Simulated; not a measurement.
Os, first-principles data

Os:
```xyz
2
Lattice="2.7332 0.0000 0.0000 -1.3666 2.3670 0.0000 0.0000 0.0000 4.3115" Properties=species:S:1:pos:R:3 pbc="T T T"
Os     0.0000     1.5780     3.2337
Os     1.3666     0.7890     1.0779
```

Space group P6_3/mmc (No. 194), hcp (Mg type); conventional cell a = 2.7332 Å, b = 2.7332 Å, c = 4.3115 Å, α = 90.00°, β = 90.00°, γ = 120.00°.

Method: the unnamed program at the r²SCAN+D4 level (PAW). Geometry: relaxed at this level of theory. Other levels are named where they apply.

Cell and energy:

- Volume per atom = 13.95 Å³
- Density = 22.65 g/cm³

Electronic structure:

* **Electronic character**: metallic (no gap)
* **Density of states at the Fermi level**: 0.57 states/eV per atom (mean over ±0.08 eV)

Mechanics:

Bulk modulus (Birch–Murnaghan fit): 434 GPa
Pressure derivative B′: 4.7
Elastic constants (relaxed ions, GPa): C11 = 796, C12 = 241, C13 = 236, C33 = 896, C44 = 278
Mechanical stability: stable (all eigenvalues of C positive)
Hill bulk and shear moduli: 435 and 285 GPa
Young's modulus: 701 GPa
Poisson's ratio: 0.23
Debye temperature from the elastic constants: 486 K

Measured values beside these (the calculation is for a static lattice, so differences also hold thermal and zero-point effects unless the basis says static lattice):

| quantity | measured | r²SCAN+D4 | basis and source |
|---|---|---|---|
| V (Å³/atom) | 13.85 | 13.95 | static lattice; 0 K; as given in K. Lejaeghere, V. Van Speybroeck, G. Van Oost et al., Critical reviews in solid state and materials sciences (2013), arXiv:1204.2733 |
| B₀ (GPa) | 425 | 434 | static lattice; 0 K; zero-point energy and finite temperature contributions removed; as given in Vázquez-Parga, Fernández-Martínez, Viñes, J. Chem. Theory Comput. (2023), doi:10.1021/acs.jctc.3c00612 |
| C11 (GPa) | 763 | 796 | 0 K or low temperature; 0 K; as given in Zhong-Li Liu, Ya-Dong Wei, Xiao-Dong Xu et al., Computational Materials Science (2023), arXiv:2002.00005 |
| C12 (GPa) | 228 | 241 | 0 K or low temperature; 0 K; as given in Zhong-Li Liu, Ya-Dong Wei, Xiao-Dong Xu et al., Computational Materials Science (2023), arXiv:2002.00005 |
| C13 (GPa) | 218 | 236 | 0 K or low temperature; 0 K; as given in Zhong-Li Liu, Ya-Dong Wei, Xiao-Dong Xu et al., Computational Materials Science (2023), arXiv:2002.00005 |
| C33 (GPa) | 843 | 896 | 0 K or low temperature; 0 K; as given in Zhong-Li Liu, Ya-Dong Wei, Xiao-Dong Xu et al., Computational Materials Science (2023), arXiv:2002.00005 |
| C44 (GPa) | 269 | 278 | 0 K or low temperature; 0 K; as given in Zhong-Li Liu, Ya-Dong Wei, Xiao-Dong Xu et al., Computational Materials Science (2023), arXiv:2002.00005 |

The r²SCAN+D4 relaxation kept the symmetry of its start. No spin polarisation was allowed. The pairwise dispersion correction was not fitted to metals. As this level gives no gap, shear constants depend on the k-mesh and smearing (Fermi–Dirac, 0.1 eV here). Axis ratios of metals converge slowly with the k-mesh, so a and c are less sure than the volume. Spin–orbit coupling is left out wherever it is not named.

Potentials: the later of the program's two PAW sets.
